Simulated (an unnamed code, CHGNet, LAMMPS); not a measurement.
## fcc Pt, elastic constant C44

Reference value: 77.4 GPa (measured, 0 K, low-temperature values given for 0 K; zero-point effects included; as tabulated in Li et al. (2021), arXiv:2102.01972).

Problem. What do EAM u3, Lennard-Jones jacobson2022, CHGNet 0.3.0, CHGNet-r²SCAN, LDA, PBE, PBEsol, r²SCAN, HSE06 give, and how far is each from the reference?

Solution. 
```
level (code)                         value (GPa)  cell (Å³/atom)  difference (%)
-----------------------------------  -----------  --------------  --------------
EAM u3 (LAMMPS)                             68.3           15.06           -11.8
Lennard-Jones jacobson2022 (LAMMPS)          400           15.05            +417
CHGNet 0.3.0 (CHGNet)                       46.4           15.72             -40
CHGNet-r²SCAN (CHGNet)                       8.5           15.35             -89
LDA (unnamed code)                                80.2           14.76            +3.6
PBE (unnamed code)                                61.7           15.64             -20
PBEsol (unnamed code)                             76.3           15.04            -1.4
r²SCAN (unnamed code)                             58.7           15.29             -24
HSE06 (unnamed code)                              39.5           15.12             -49
```

Leaving aside EAM u3, Lennard-Jones jacobson2022, which can be fitted to such values or carry a doubt: Nearest, and too close to rank with a margin of 5.0 % (twice that across the reference) picked here for doubts on the reference and the settings, and for temperature and zero-point motion: PBEsol (-1.4 %), LDA (+3.6 %). CHGNet-r²SCAN (-89 %) lies farthest from it. Within 10 %: LDA, PBEsol. HSE06 was run on a 14×14×14 k mesh only, against 28×28×28 for the other functionals. Its convergence wasn't tested, so its large miss (-49 %) may be partly or mostly due to the mesh and shouldn't be read as the functional's own.

The reference has no zero-point or thermal correction, while the calculations are for a static lattice, so the differences are not the levels' errors alone.  Density-functional levels without +SOC have no spin–orbit coupling. HSE06: hybrids on metals are sensitive to the k mesh. Each level is taken at its own relaxed cell. Cutoffs and k meshes differ between the levels. The unnamed code's density-functional and Hartree–Fock values are scalar-relativistic unless marked +SOC, with PAW data made under PBE.

Empirical potentials (EAM u3, Lennard-Jones jacobson2022) are fitted to chosen data, which need not cover the solid at hand: agreement can be built in, and what lay outside the fit can be far off. Machine-learned potentials (CHGNet 0.3.0, CHGNet-r²SCAN) are trained on DFT data, which may include these solids.

Differences are worked out from the printed values.

The unnamed code is a first-principles code.
